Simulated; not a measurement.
# B2SiH (quartet): one geometry, many settings at a displaced geometry (v1)

Aim: run B2SiH (quartet) at one geometry under a spread of methods and options, and see what each costs and gives.

The runs use an electronic-structure code, Gaussian basis; the settings change from run to run.

26 further runs of the same task are left out: 13 that didn't finish, 13 set aside as unsound or not needed.

**1. The geometry**

The geometry is a PBE0/def2-TZVP stationary point (not a proven minimum) with its atoms shifted at random (size 0.040 Å).

4 atoms, charge 0, spin multiplicity 4.

Atoms are counted from 1 here; the program's logs count them from 0.

Bond lengths: B1–B2 1.581 Å, B2–Si3 2.025 Å, B2–H4 1.207 Å. Angles: B1–B2–Si3 139.0°, B1–B2–H4 115.8°, Si3–B2–H4 105.2°.

**2. CCSD/STO-3G**

The input, in.yaml:

```yaml
crystal:
  periodic: [false, false, false]
  atoms:
    - {symbol: B, position_ang: [-0.024817, -0.400806, 2.182820]}
    - {symbol: B, position_ang: [-0.025650, 0.369402, 0.801864]}
    - {symbol: Si, position_ang: [0.022314, -0.044361, -1.180219]}
    - {symbol: H, position_ang: [-0.080463, 1.572937, 0.872710]}
basis:
  gaussian: {orbitals: STO-3G}
magnetization: {spin_polarized: false, initial_magnetization: 3}
hamiltonian: {xc: {name: B3LYP}}
correlation: {method: ccsd, electrons: outside_noble_gas}
output: {forces: true}
```

Launch:

```sh
dft run in.yaml --threads 1 --pin off --events-out ev --progress --plain --max-ram 2393MiB
```

What it wrote, shortened:

```text
Functional definition: B3LYP
  name "B3LYP"
  cite "Stephens, Devlin, Chabalowski & Frisch, J. Phys. Chem. 98, 11623 (1994) doi:10.1021/j100096a001"
  cite "Becke, Phys. Rev. A 38, 3098 (1988) doi:10.1103/PhysRevA.38.3098"
  cite "Lee, Yang & Parr, Phys. Rev. B 37, 785 (1988) doi:10.1103/PhysRevB.37.785"
  cite "Vosko, Wilk & Nusair, Can. J. Phys. 58, 1200 (1980) doi:10.1139/p80-159"
[...]
237 factors; integrals over basis functions are off by at most 1.8e-4 eV
[...]
mean field -9129.23722955 eV, -335.4932801668 hartree, gradient 5.9e-6 eV, S^2 3.750000; 4 other end points of the search recorded, 0 dependent functions left out
[...]
7 core orbitals not correlated: weight in the atoms' cores, before any rotation towards them, 0.999 or more for the frozen orbitals, at most 0.000 for the correlated occupied ones
reference -9105.91715419 eV, -334.6362832042 hartree; 7, 4 occupied and 6, 9 virtual orbitals, 237 factors
second order -2.28941922 eV of doubles, -0.23961506 eV of singles
cycle   1  -2.89408815 eV  change   -3.6e-1 eV  update   8.0e-2
[...]
cycle  28  -3.21377319 eV  change   -1.1e-7 eV  update   1.6e-7
[...]
Total energy: -9109.13092738 eV, -334.7543871906 hartree
Atom 0 at    -0.024817    -0.400806     2.182820 Å, force     0.016013     0.142706    -0.646170 eV/Å
Atom 1 at    -0.025650     0.369402     0.801864 Å, force    -0.034573     0.356228    -0.497538 eV/Å
Atom 2 at     0.022314    -0.044361    -1.180219 Å, force    -0.006048    -0.074748     0.963948 eV/Å
Atom 3 at    -0.080463     1.572937     0.872710 Å, force     0.024607    -0.424186     0.179760 eV/Å
Dipole moment:     0.006936    -0.124424    -0.093365 e Å
```

Run time: 2.6 s. Hardware: 1 thread of Arm Neoverse V2, shared host.

From the report: correlation -3.2138 eV; T1 0.022; largest double amplitude 0.06. The orbitals are Kohn-Sham ones, so correlation energy and T1 don't compare with those on Hartree-Fock orbitals.

**3. CCSD on UHF/6-31G***

The input, in.yaml:

```yaml
crystal:
  periodic: [false, false, false]
  atoms:
    - {symbol: B, position_ang: [-0.024817, -0.400806, 2.182820]}
    - {symbol: B, position_ang: [-0.025650, 0.369402, 0.801864]}
    - {symbol: Si, position_ang: [0.022314, -0.044361, -1.180219]}
    - {symbol: H, position_ang: [-0.080463, 1.572937, 0.872710]}
basis:
  gaussian: {orbitals: "6-31G*", point_charges: [{charge: 0.50, position_ang: [2.634, 0.678, -0.108]}]}
magnetization: {spin_polarized: true, initial_magnetization: 3}
correlation: {method: ccsd, electrons: valence}
scf: {lower_state_search: full}
```

Launched as before.

What it wrote, shortened:

```text
Functional definition: HF
  name "HF"
  cite "Fock, Z. Phys. 61, 126 (1930) doi:10.1007/BF01340294"
  parent pbe
[...]
478 factors; integrals over basis functions are off by at most 1.1e-3 eV
[...]
mean field -9215.40773627 eV, -338.6599878801 hartree, gradient 1.8e-6 eV, S^2 3.815997; 32 other end points of the search recorded, 0 dependent functions left out
determinant -9215.40773627 eV, -338.6599878801 hartree, with singles and doubles -9220.95042023 eV, -338.8636777589 hartree
determinant -9214.70688440 eV, -338.6342320490 hartree, with singles and doubles -9220.45395459 eV, -338.8454329829 hartree
determinant -9214.16759933 eV, -338.6144136881 hartree, with singles and doubles -9219.82865347 eV, -338.8224535906 hartree
determinant -9214.13031031 eV, -338.6130433421 hartree, with singles and doubles -9219.59672028 eV, -338.8139302031 hartree
[...]
determinant -9212.63442586 eV, -338.5580706026 hartree, with singles and doubles -9217.72013252 eV, -338.7449668750 hartree
determinant -9212.60238497 eV, -338.5568931214 hartree, with singles and doubles -9217.75267668 eV, -338.7461628508 hartree
determinant -9212.00121174 eV, -338.5348004126 hartree, with singles and doubles -9218.31946584 eV, -338.7669919684 hartree
determinant -9215.40773627 eV, -338.6599878801 hartree, with singles and doubles -9220.95769076 eV, -338.8639449460 hartree
determinant -9214.70688440 eV, -338.6342320490 hartree, with singles and doubles -9220.46233777 eV, -338.8457410594 hartree
7 core orbitals not correlated: weight in the atoms' cores, before any rotation towards them, 1.000 or more for the frozen orbitals, at most 0.000 for the correlated occupied ones
reference -9215.40773627 eV, -338.6599878801 hartree; 7, 4 occupied and 37, 40 virtual orbitals, 478 factors
second order -4.40163750 eV of doubles, -0.00000000 eV of singles
cycle   1  -5.54994978 eV  change    4.7e-6 eV  update   6.0e-6
Total energy: -9220.95768605 eV, -338.8639447726 hartree
```

Run time: 13 s. Hardware: 1 thread of Arm Neoverse V2, shared host.

From the report: ⟨S²⟩ of the determinant 3.816 (pure quartet: 3.75); correlation -5.5499 eV; T1 0.040; largest double amplitude 0.07.

**4. CCSDT/6-31G**

The input, in.yaml:

```yaml
crystal:
  periodic: [false, false, false]
  atoms:
    - {symbol: B, position_ang: [-0.024817, -0.400806, 2.182820]}
    - {symbol: B, position_ang: [-0.025650, 0.369402, 0.801864]}
    - {symbol: Si, position_ang: [0.022314, -0.044361, -1.180219]}
    - {symbol: H, position_ang: [-0.080463, 1.572937, 0.872710]}
basis:
  gaussian: {orbitals: 6-31G}
magnetization: {spin_polarized: false, initial_magnetization: 3}
hamiltonian: {xc: {name: r2SCAN}}
correlation: {method: ccsdt, electrons: valence}
output: {forces: true}
```

Launched as before.

What it wrote, shortened:

```text
Functional definition: r2SCAN
  name "r2SCAN"
  cite "Furness, Kaplan, Ning, Perdew & Sun, J. Phys. Chem. Lett. 11, 8208 (2020) doi:10.1021/acs.jpclett.0c02405"
  cite "Furness, Kaplan, Ning, Perdew & Sun, J. Phys. Chem. Lett. 11, 9248 (2020) doi:10.1021/acs.jpclett.0c03077"
  parent r2scan
[...]
721 factors; integrals over basis functions are off by at most 2.6e-7 eV
[...]
mean field -9236.55304551 eV, -339.4370636620 hartree, gradient 2.1e-6 eV, S^2 3.750000; 10 other end points of the search recorded, 0 dependent functions left out
[...]
7 core orbitals not correlated: weight in the atoms' cores, before any rotation towards them, 1.000 or more for the frozen orbitals, at most 0.000 for the correlated occupied ones
reference -9214.01884026 eV, -338.6089468932 hartree; 7, 4 occupied and 19, 22 virtual orbitals, 721 factors
second order -3.17388468 eV of doubles, -0.29994923 eV of singles
cycle   1  -3.80814339 eV  change   -3.3e-1 eV  update   9.3e-2
[...]
cycle  54  -4.29814260 eV  change    1.9e-8 eV  update   6.7e-8
[...]
Total energy: -9218.31698286 eV, -338.7669007204 hartree
Atom 0 at    -0.024817    -0.400806     2.182820 Å, force     0.011301    -0.442528     0.615893 eV/Å
Atom 1 at    -0.025650     0.369402     0.801864 Å, force    -0.024542     0.317690    -0.134568 eV/Å
Atom 2 at     0.022314    -0.044361    -1.180219 Å, force     0.023295    -0.226049    -0.566038 eV/Å
Atom 3 at    -0.080463     1.572937     0.872710 Å, force    -0.010054     0.350887     0.084713 eV/Å
Dipole moment:    -0.000970    -0.014424     0.095328 e Å
```

Run time: 64 s. Hardware: 1 thread of Arm Neoverse V2, shared host; peak memory 0.38 GiB.

From the report: correlation -4.2981 eV; T1 0.025; largest double amplitude 0.07. The orbitals are Kohn-Sham ones, so correlation energy and T1 don't compare with those on Hartree-Fock orbitals.

**5. MRCISD+Q(relaxed)(5,4)/6-31G**

Edit in.yaml of step 4 so:

```diff
@@ -10,4 +10,2 @@
 magnetization: {spin_polarized: false, initial_magnetization: 3}
-hamiltonian: {xc: {name: r2SCAN}}
-correlation: {method: ccsdt, electrons: valence}
-output: {forces: true}
+correlation: {method: fic_mrcisd_q_relaxed, electrons: outside_noble_gas, active_space: {window: {electrons: 5, orbitals: 4}, states: [{multiplicity: 4, weights: [1, 1]}], root: 0}}
```

Launched as before.

What it wrote, shortened:

```text
Functional definition: HF
  name "HF"
  cite "Fock, Z. Phys. 61, 126 (1930) doi:10.1007/BF01340294"
  parent pbe
[...]
721 factors; integrals over basis functions are off by at most 2.6e-7 eV
[...]
mean field -9214.56227853 eV, -338.6289178812 hartree, gradient 9.2e-6 eV, S^2 3.750000; 11 other end points of the search recorded, 0 dependent functions left out
reference -9214.56227853 eV, -338.6289178812 hartree; 14, 11 occupied and 19, 22 virtual orbitals, 721 factors
state -9214.52668703 eV, -338.6276099179 hartree
state -9212.61777017 eV, -338.5574585171 hartree
contracted CI cycle   1: correlation 0.00000000 eV, 0.0000000000 hartree, residual 1.19e1 eV
contracted CI cycle   2: correlation -3.19420672 eV, -0.1173849320 hartree, residual 2.14e0 eV
contracted CI cycle   3: correlation -3.35083407 eV, -0.1231408809 hartree, residual 8.76e-1 eV
[...]
contracted CI cycle   5: correlation -3.70681881 eV, -0.1362230789 hartree, residual 2.12e-1 eV
contracted CI cycle   6: correlation -3.70835133 eV, -0.1362793978 hartree, residual 6.82e-2 eV
contracted CI cycle   7: correlation -3.70851847 eV, -0.1362855402 hartree, residual 2.64e-2 eV
contracted CI cycle   8: correlation -3.70854811 eV, -0.1362866295 hartree, residual 1.38e-2 eV
contracted CI cycle   9: correlation -3.70855571 eV, -0.1362869084 hartree, residual 7.36e-3 eV
contracted CI cycle  10: correlation -3.70855789 eV, -0.1362869889 hartree, residual 3.78e-3 eV
contracted CI cycle  11: correlation -3.70855852 eV, -0.1362870117 hartree, residual 2.19e-3 eV
contracted CI cycle  12: correlation -3.70855871 eV, -0.1362870189 hartree, residual 1.06e-3 eV
contracted CI cycle  13: correlation -3.70855876 eV, -0.1362870205 hartree, residual 4.65e-4 eV
state -9212.61777017 eV, -338.5574585171 hartree; corrected -9216.80904581 eV, -338.7114850561 hartree
Total energy: -9218.28698352 eV, -338.7657982649 hartree
```

Wall time 1.4 s (1 thread of Arm Neoverse V2, shared host).

From the report: 4 determinants; active occupations (of the averaged states) 1.50, 1.50, 1.00, 1.00.

**6. BCCD on UHF/def2-SVP**

The input, in.yaml:

```yaml
crystal:
  periodic: [false, false, false]
  atoms:
    - {symbol: B, position_ang: [-0.024817, -0.400806, 2.182820]}
    - {symbol: B, position_ang: [-0.025650, 0.369402, 0.801864]}
    - {symbol: Si, position_ang: [0.022314, -0.044361, -1.180219]}
    - {symbol: H, position_ang: [-0.080463, 1.572937, 0.872710]}
basis:
  gaussian: {orbitals: def2-SVP, fitting: {mean_field: def2-universal-jkfit}}
magnetization: {spin_polarized: true, initial_magnetization: 3}
correlation: {method: bccd, electrons: outside_noble_gas}
scf: {lower_state_search: off}
```

Launched as before.

What it wrote, shortened:

```text
Functional definition: HF
  name "HF"
  cite "Fock, Z. Phys. 61, 126 (1930) doi:10.1007/BF01340294"
  parent pbe
[...]
296 factors; integrals over basis functions are off by at most 2.8e-1 eV
[...]
mean field -9212.10521004 eV, -338.5386222797 hartree, gradient 1.5e-6 eV, S^2 3.808607; 0 other end points of the search recorded, 0 dependent functions left out
7 core orbitals not correlated: weight in the atoms' cores, before any rotation towards them, 1.000 or more for the frozen orbitals, at most 0.000 for the correlated occupied ones
reference -9212.10521004 eV, -338.5386222797 hartree; 7, 4 occupied and 37, 40 virtual orbitals, 296 factors
second order -4.60222913 eV of doubles, -0.00000000 eV of singles
cycle   1  -5.39572012 eV  change   -7.9e-1 eV  update   9.0e-2
[...]
cycle  18  -5.79806818 eV  change   -3.3e-7 eV  update   1.1e-5
Total energy: -9217.90327822 eV, -338.7516973552 hartree
Checks for a lower state left out: stability, starts, cluster_reference, orbital_swaps, neighbouring_geometries, increment
```

Wall time 1.2 s (1 thread of Arm Neoverse V2, shared host).

From the report: ⟨S²⟩ of the determinant 3.809 (pure quartet: 3.75); correlation -5.7981 eV; largest double amplitude 0.06.

(Continued in part 2 of 2.)
